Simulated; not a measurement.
# Computed properties of SrO

SrO (rock salt, space group No. 225), a = b = c = 5.1535 Å, α = β = γ = 90.00°; the cell used has 2 atoms.

Space group Fm-3m (No. 225), rock salt; conventional cell a = b = c = 5.1535 Å, α = β = γ = 90.00°.

Method: DFT-HSE06 with PAW potentials. Structure relaxed to zero pressure with the same functional. Other levels are named where they apply.

**Cell and energy**

```json
{
 "volume_per_atom": "17.11 Å³",
 "density": "5.03 g/cm³"
}
```

**Electronic structure**

```json
{
  "band_gap": "4.79 eV (indirect)",
  "valence_band_maximum": "at Γ",
  "conduction_band_minimum": "at X (3 equivalent valleys)",
  "smallest_direct_gap_on_the_standard_path": "4.89 eV",
  "Gap with spin–orbit coupling": "4.77 eV (at the special points and the edges found without it)"
}
```

**Mechanics**

```json
{
  "Bulk modulus (Birch–Murnaghan fit)": "92.5 GPa",
  "Pressure derivative B′": "4.5"
}
```

**Charges**

```json
{
  "bader_charges": "Sr +1.54, O -1.54 e"
}
```

Measured values beside these (the calculation is for a static lattice, so differences also hold thermal and zero-point effects unless the basis says static lattice):

| quantity | measured | HSE06 | basis and source |
|---|---|---|---|
| a (Å) | 5.160 | 5.153 | room temperature; 300 K; as given in Juan A. Santana, Jaron T. Krogel, Paul R. C. Kent et al., The Journal of Chemical Physics (2016), arXiv:1608.06321 |
| B₀ (GPa) | 91.0 | 92.5 | room temperature; 300 K; as given in Juan A. Santana, Jaron T. Krogel, Paul R. C. Kent et al., The Journal of Chemical Physics (2016), arXiv:1608.06321 |

The cell was relaxed with HSE06 under the symmetry of its start. The hybrid was solved on a coarse mesh, the path and, where they were found, the r²SCAN edge points; its band edges are the extreme levels among these. Spin–orbit coupling is left out wherever it is not named.

Potentials: the later of the program's two PAW sets.
